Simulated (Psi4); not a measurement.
# PBE/def2-TZVPP run of CHFO (formyl fluoride)

Aim: the vertical ionisation energy of CHFO (formyl fluoride) at PBE/def2-TZVPP, from 2 runs. 

The calculation is run with Psi4 1.11.

1 further run of the same task is left out (set aside as unsound or not needed).

**Experimental background.**

NIST CCCBDB quotes, for the gas: dipole moment 2.02 D.

The results are compared with them further down.

## (1) Starting point

CHFO has 4 atoms, charge 0, and is taken as a singlet. As SMILES, `O=CF`. The shape is that of a PBE0-D4/def2-TZVP optimisation.

Bond lengths: O1–C2 1.174 Å, C2–F3 1.336 Å, C2–H4 1.097 Å. Angles: O1–C2–F3 122.9°, O1–C2–H4 127.8°, F3–C2–H4 109.3°.

## (2) Energy and forces at PBE/def2-TZVPP

chfo.py

```python
import psi4

psi4.set_memory('2200 MB')
psi4.set_num_threads(1)
psi4.set_output_file('run.log', False)

m = psi4.geometry("""
O
C 1 1.173986
F 2 1.335797 1 122.88018
H 2 1.097018 1 127.78898 3 179.99978
units angstrom
symmetry c1
no_reorient
no_com
""")

options = {'basis': 'def2-TZVPP', 'reference': 'rks', 'puream': True, 'e_convergence': 1e-09, 'd_convergence': 1e-08, 'scf_type': 'pk', 'dft_radial_points': 99, 'dft_spherical_points': 590}
psi4.set_options(options)

e, wfn = psi4.gradient("pbe", molecule=m, return_wfn=True)
psi4.oeprop(wfn, "MAYER_INDICES", "WIBERG_LOWDIN_INDICES", "LOWDIN_CHARGES")
print('gradient / Eh bohr^-1')
print(e.np.round(6))
print(f'energy = {wfn.energy():.10f} Eh')
```

Run with:

```console
$ python chfo.py
```

run.log:

```text
[...]
  Running in c1 symmetry.
[...]
  Nuclear repulsion =   67.665483232900357
[...]
  Multiplicity = 1
[...]
  Nalpha       = 12
  Nbeta        = 12
[...]
    Number of basis functions: 107
[...]
   @RKS iter   1:  -213.48485437420402   -1.58055e-01   6.28065e-03 ADIIS/DIIS
[...]
   @RKS iter  11:  -213.64958687151488   -9.72022e-12   5.81610e-09 DIIS
[...]
    Orbital Energies [Eh]
    ---------------------
    Doubly Occupied:
       1A    -24.300120     2A    -18.785726     3A    -10.049392
       4A     -1.166942     5A     -1.007418     6A     -0.605474
       7A     -0.517977     8A     -0.459927     9A     -0.447807
      10A     -0.366033    11A     -0.354807    12A     -0.286045
[...]
  @RKS Final Energy:  -213.64958687151488
   => Energetics <=
    Nuclear Repulsion Energy =             67.6654832329003568
    One-Electron Energy =                -428.3735397698092129
    Two-Electron Energy =                 171.6603711379472372
    DFT Exchange-Correlation Energy =     -24.6019014725532479
    Empirical Dispersion Energy =           0.0000000000000000
    VV10 Nonlocal Energy =                  0.0000000000000000
    Total Energy =                       -213.6495868715148845
[...]
 Multipole Moments:
 ------------------------------------------------------------------------------------
     Multipole            Electronic (a.u.)      Nuclear  (a.u.)        Total (a.u.)
 ------------------------------------------------------------------------------------
 L = 1.  Multiply by 2.5417464519 to convert [e a0] to [Debye]
 Dipole X            :         -0.0000024            0.0000031            0.0000007
 Dipole Y            :         -1.4254055            1.8705401            0.4451346
 Dipole Z            :          0.6825900           -0.0596724            0.6229176
 Magnitude           :                                                    0.7656182
[...]
  -Total Gradient:
     Atom            X                  Y                   Z
    ------   -----------------  -----------------  -----------------
       1        0.000000145640    -0.001066068015     0.026579553425
       2       -0.000000374296    -0.009882824748    -0.011844346789
       3        0.000000106757     0.015086965473    -0.011159177488
       4        0.000000121950    -0.004153252327    -0.003573837213
[...]
```

Standard output:

```text
gradient / Eh bohr^-1
[[ 0.       -0.001066  0.02658 ]
 [-0.       -0.009883 -0.011844]
 [ 0.        0.015087 -0.011159]
 [ 0.       -0.004153 -0.003574]]
energy = -213.6495868715 Eh
```

Run time: 13 s. Hardware: 1 thread of Intel Xeon 6975P-C (Granite Rapids), shared host; peak memory 0.77 GiB.

## (3) The doublet cation, same level

calc.dat

```
memory 2200 MB

molecule {
  1 2
  O     -0.889340     0.201180     0.827740
  C     -0.046400     0.067520     0.021620
  F      0.585200    -1.091810    -0.181820
  H      0.350540     0.823120    -0.667550
  units angstrom
  symmetry c1
}

set reference uks
set puream true
set e_convergence 1e-09
set d_convergence 1e-08
set scf_type pk
set dft_radial_points 99
set dft_spherical_points 590
set maxiter 100

gradient("pbe/def2-TZVPP")
print_variables()
```

Run with:

```console
$ psi4 -i calc.dat -o calc.out -n 1
```

calc.out:

```text
[...]
  Running in c1 symmetry.
[...]
  Nuclear repulsion =   67.665503781209736
[...]
  Multiplicity = 2
[...]
  Nalpha       = 12
  Nbeta        = 11
[...]
    Number of basis functions: 107
[...]
   @UKS iter   1:  -213.15175446849193    1.75046e-01   3.05423e-03 DIIS/ADIIS
[...]
   @UKS iter  13:  -213.19318799960277   -2.18847e-12   7.54658e-09 DIIS
[...]
   @S^2 Observed:                7.539176999E-01
[...]
    Orbital Energies [Eh]
    ---------------------
    Alpha Occupied:
       1A    -24.641243     2A    -19.241547     3A    -10.409920
       4A     -1.501995     5A     -1.420881     6A     -0.942581
       7A     -0.873252     8A     -0.828987     9A     -0.801323
      10A     -0.711506    11A     -0.705079    12A     -0.686116
    Alpha Virtual:
      13A     -0.419424    14A     -0.234367    15A     -0.193595
      16A     -0.156970    17A     -0.069421    18A     -0.061451
      19A     -0.002449    20A      0.084147    21A      0.106502
      22A      0.129422    23A      0.169626    24A      0.180427
      25A      0.225833    26A      0.280012    27A      0.330076
[...]
  @UKS Final Energy:  -213.19318799960277
   => Energetics <=
    Nuclear Repulsion Energy =             67.6655037812097362
    One-Electron Energy =                -419.7665392642634288
    Two-Electron Energy =                 163.1186865905167167
    DFT Exchange-Correlation Energy =     -24.2108391070657945
    Empirical Dispersion Energy =           0.0000000000000000
    VV10 Nonlocal Energy =                  0.0000000000000000
    Total Energy =                       -213.1931879996027703
[...]
 Multipole Moments:
 ------------------------------------------------------------------------------------
     Multipole            Electronic (a.u.)      Nuclear  (a.u.)        Total (a.u.)
 ------------------------------------------------------------------------------------
 L = 1.  Multiply by 2.5417464519 to convert [e a0] to [Debye]
 Dipole X            :          0.2658968           -0.2277781            0.0381187
 Dipole Y            :         -0.8071488            1.8022228            0.9950740
 Dipole Z            :          0.0350309           -0.4500990           -0.4150681
 Magnitude           :                                                    1.0788452
[...]
  -Total Gradient:
     Atom            X                  Y                   Z
    ------   -----------------  -----------------  -----------------
       1        0.051420634114    -0.015934675634    -0.046231930728
       2       -0.069871861756     0.064699146296     0.046541680451
       3        0.017211392359    -0.026524615231    -0.007460532886
       4        0.001243136188    -0.022254752158     0.007153062218
[...]
```

Wall time 18 s (1 thread of Intel Xeon 6975P-C (Granite Rapids), shared host); peak memory 0.78 GiB.

## (4) Summary of results

Level: PBE/def2-TZVPP.

| quantity | value |
| --- | --- |
| singlet CHFO: total energy | -213.64959 Eh |
| singlet CHFO: dipole moment | 1.95 D |
| singlet CHFO: HOMO energy | -7.78 eV |
| singlet CHFO: LUMO energy | -2.09 eV |
| singlet CHFO: HOMO–LUMO gap | 5.69 eV |
| singlet CHFO: largest force on an atom | 1.368 eV/Å |
| doublet cation: total energy | -213.19319 Eh |
| doublet cation: HOMO energy (highest over α and β) | -18.56 eV |
| doublet cation: LUMO energy (lowest over α and β) | -17.02 eV |
| doublet cation: ⟨S²⟩ | 0.754 |
| doublet cation: largest force on an atom | 5.450 eV/Å |
| vertical ionisation energy (to the doublet cation) | 12.419 eV |

The vertical ionisation energy comes to 12.42 eV (286 kcal/mol). The largest force (singlet CHFO) is 1.37 eV/Å: the shape isn't a stationary point for this species at this level. The negative HOMO energy of the first species, 7.78 eV, lies 4.64 eV below that difference. At PBE/def2-TZVPP: The measured dipole moment is 2.02 D (NIST CCCBDB); the computed value is 0.07 D (4 %) too low.
